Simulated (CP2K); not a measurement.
# CH2ClF (chlorofluoromethane): PM3

What is the vertical ionisation energy of CH2ClF (chlorofluoromethane) at PM3? 

The results are computed with CP2K 2026.2.

**Measured values to compare with.**

From NIST CCCBDB, for the gas: dipole moment 1.82 D.

How close the calculation comes is told below.

### Step 1. Starting point

The species is CH2ClF (5 atoms), meant as a singlet with charge 0. SMILES: `FCCl`. The coordinates come from a PBE0-D4/def2-TZVP relaxation.

Bond lengths: F1–C2 1.355 Å, C2–Cl3 1.766 Å, C2–H4 1.089 Å, C2–H5 1.089 Å. Angles: F1–C2–Cl3 110.5°, F1–C2–H4 109.3°, F1–C2–H5 109.3°, Cl3–C2–H4 107.8°, Cl3–C2–H5 107.8°, H4–C2–H5 112.3°.

### Step 2. The energy at PM3

calc.inp

```
&GLOBAL
  PROJECT_NAME calc
  RUN_TYPE ENERGY
  PRINT_LEVEL MEDIUM
&END GLOBAL

&FORCE_EVAL
  METHOD QUICKSTEP
  &DFT
    &QS
      METHOD PM3
      EPS_DEFAULT 1.0E-10
      &SE
        &COULOMB
          CUTOFF [angstrom] 50
          RC_RANGE [angstrom] 0
        &END COULOMB
        &EXCHANGE
          CUTOFF [angstrom] 50
          RC_RANGE [angstrom] 0
        &END EXCHANGE
      &END SE
    &END QS
    # cluster boundary conditions
    &POISSON
      PERIODIC NONE
      POISSON_SOLVER ANALYTIC
    &END POISSON
    # self-consistent field
    &SCF
      SCF_GUESS ATOMIC
      EPS_SCF 1.0E-06
      MAX_SCF 150
      ADDED_MOS 8
      &DIAGONALIZATION
        ALGORITHM STANDARD
      &END DIAGONALIZATION
      &MIXING
        METHOD DIRECT_P_MIXING
        ALPHA 0.4
      &END MIXING
    &END SCF
    &PRINT
      &MOMENTS
        PERIODIC F
        REFERENCE COM
        MAX_MOMENT 1
      &END MOMENTS
      &MO ON
        ENERGIES T
        OCCUPATION_NUMBERS T
        NDIGITS 6
        &EACH
          QS_SCF 0
        &END EACH
        ADD_LAST NUMERIC
      &END MO
      &HIRSHFELD OFF
      &END HIRSHFELD
    &END PRINT
  &END DFT
  &SUBSYS
    # box in angstrom
    &CELL
      ABC 17.8 18.1 17.8
      PERIODIC NONE
    &END CELL
    &COORD
      F      7.998710     9.784130     9.782280
      C      9.052720     9.312930     9.073850
      Cl     8.546190     7.990720     8.017720
      H      9.801290     8.921010     9.761360
      H      9.446880    10.109280     8.443700
    &END COORD
  &END SUBSYS
&END FORCE_EVAL
```

Launch:

```console
$ OMP_NUM_THREADS=1 cp2k.psmp -i calc.inp -o calc.out
```

The program printed:

```text
CP2K| version string:                                       CP2K version 2026.2
[...]
 GLOBAL| Method name                                                        CP2K
[...]
 GLOBAL| Run type                                                         ENERGY
[...]
 *** WARNING in qs_environment.F:2210 :: More added MOs requested than     ***
 *** available. The full set of unoccupied MOs will be used. Use           ***
 *** 'ADDED_MOS -1' to always use all available MOs and to get rid of this ***
[...]
                             - Atoms:                                          5
[...]
                             - Spherical basis functions:                     14
[...]
 Number of electrons:                                                         20
[...]
     1 P_Mix/Diag. 0.40E+00    0.0     0.60400659       -30.2117364097 -3.02E+01
[...]
    16 DIIS/Diag.  0.20E-06    0.0     0.00000049       -33.3157420553 -5.77E-11
  *** SCF run converged in    16 steps ***
  Core-core repulsion energy [eV]:                            925.51408203667904
  Core Hamiltonian energy [eV]:                             -1461.76723314896390
  Two-electron integral energy [eV]:                         -740.62858883940419
  Electronic energy [eV]:                                   -1832.08152756866616
  Total energy [eV]:                                         -906.56744553198689
  Atomic reference energy [eV]:                               904.09415309296242
  Heat of formation [kcal/mol]:                               -57.03548311130865
[...]
 SE_DIPOLE| Moment [Debye]         -1.48254185      -0.46359792      -0.01930993
 SE_DIPOLE| Derivative [a.u.]       0.00000000       0.00000000       0.00000000
 ENERGY| Total FORCE_EVAL ( QS ) energy [hartree]            -33.315742055270704
[...]
```

It took 0.22 s on 1 thread of Arm Neoverse V2, shared host.

### Step 3. The doublet cation

mol.inp

```
&GLOBAL
  PROJECT_NAME mol
  RUN_TYPE ENERGY
  PRINT_LEVEL MEDIUM
&END GLOBAL

&FORCE_EVAL
  METHOD Quickstep
  &DFT
    CHARGE 1
    MULTIPLICITY 2
    UKS T
    &QS
      METHOD PM3
      EPS_DEFAULT 1.0E-10
      &SE
        &COULOMB
          CUTOFF [angstrom] 50
          RC_RANGE [angstrom] 0
        &END COULOMB
        &EXCHANGE
          CUTOFF [angstrom] 50
          RC_RANGE [angstrom] 0
        &END EXCHANGE
      &END SE
    &END QS
    &POISSON
      PERIODIC NONE
      POISSON_SOLVER ANALYTIC
    &END POISSON
    &SCF
      SCF_GUESS ATOMIC
      EPS_SCF 1.0E-06
      MAX_SCF 150
      ADDED_MOS 8
      &DIAGONALIZATION
        ALGORITHM STANDARD
      &END DIAGONALIZATION
      &MIXING
        METHOD DIRECT_P_MIXING
        ALPHA 0.4
      &END MIXING
    &END SCF
    &PRINT
      &MOMENTS
        PERIODIC F
        REFERENCE COM
        MAX_MOMENT 1
      &END MOMENTS
      &MO ON
        ENERGIES T
        OCCUPATION_NUMBERS T
        NDIGITS 6
        &EACH
          QS_SCF 0
        &END EACH
        ADD_LAST NUMERIC
      &END MO
      &HIRSHFELD OFF
      &END HIRSHFELD
    &END PRINT
  &END DFT
  &SUBSYS
    &CELL
      ABC 17.8 18.1 17.8
      PERIODIC NONE
    &END CELL
    &COORD
      F      7.998710     9.784130     9.782280
      C      9.052720     9.312930     9.073850
      Cl     8.546190     7.990720     8.017720
      H      9.801290     8.921010     9.761360
      H      9.446880    10.109280     8.443700
    &END COORD
  &END SUBSYS
&END FORCE_EVAL
```

Launch:

```console
$ OMP_NUM_THREADS=1 cp2k.psmp -i mol.inp > mol.out 2>&1
```

The program printed:

```text
CP2K| version string:                                       CP2K version 2026.2
[...]
 GLOBAL| Method name                                                        CP2K
[...]
 GLOBAL| Run type                                                         ENERGY
[...]
 *** WARNING in qs_environment.F:2191 :: More ADDED_MOs requested for beta ***
 *** spin than available.                                                  ***
 *** WARNING in qs_environment.F:2210 :: More added MOs requested than     ***
 *** available. The full set of unoccupied MOs will be used. Use           ***
 *** 'ADDED_MOS -1' to always use all available MOs and to get rid of this ***
[...]
                             - Atoms:                                          5
[...]
                             - Spherical basis functions:                     14
[...]
 Number of electrons:                                                         10
[...]
     1 P_Mix/Diag. 0.40E+00    0.0     0.34913406       -29.5686341038 -2.96E+01
[...]
    18 DIIS/Diag.  0.24E-06    0.0     0.00000051       -32.9221240568 -1.26E-10
  *** SCF run converged in    18 steps ***
  Core-core repulsion energy [eV]:                            925.51408203667904
  Core Hamiltonian energy [eV]:                             -1409.27944341541479
  Two-electron integral energy [eV]:                         -824.18238740900438
  Electronic energy [eV]:                                   -1821.37063711991686
  Total energy [eV]:                                         -895.85655508323805
  Atomic reference energy [eV]:                               904.09415309296242
  Heat of formation [kcal/mol]:                               189.96353797398012
[...]
 SE_DIPOLE| Moment [Debye]         -1.94877460       2.49135398       2.77087327
 SE_DIPOLE| Derivative [a.u.]       0.00000000       0.00000000       0.00000000
 ENERGY| Total FORCE_EVAL ( QS ) energy [hartree]            -32.922124056817893
[...]
```

It took 0.22 s on 1 thread of Arm Neoverse V2, shared host.

### Step 4. What came out

At PM3:

| quantity | value |
| --- | --- |
| singlet CH2ClF: total energy | -33.31574 Eh |
| singlet CH2ClF: dipole moment | 1.55 D |
| singlet CH2ClF: HOMO energy | -10.85 eV |
| singlet CH2ClF: LUMO energy | 0.67 eV |
| singlet CH2ClF: HOMO–LUMO gap | 11.51 eV |
| singlet CH2ClF: heat of formation | -57.0 kcal/mol |
| doublet cation: total energy | -32.92212 Eh |
| doublet cation: HOMO energy (highest over α and β) | -17.79 eV |
| doublet cation: LUMO energy (lowest over α and β) | -10.57 eV |
| doublet cation: heat of formation | 190.0 kcal/mol |
| vertical ionisation energy (to the doublet cation) | 10.711 eV |

**Reading.** Removing an electron at fixed nuclei costs 10.71 eV (1033 kJ/mol). Experiment gives 1.82 D for the dipole moment (NIST CCCBDB), so the computed value is 0.27 D (15 %) too low.
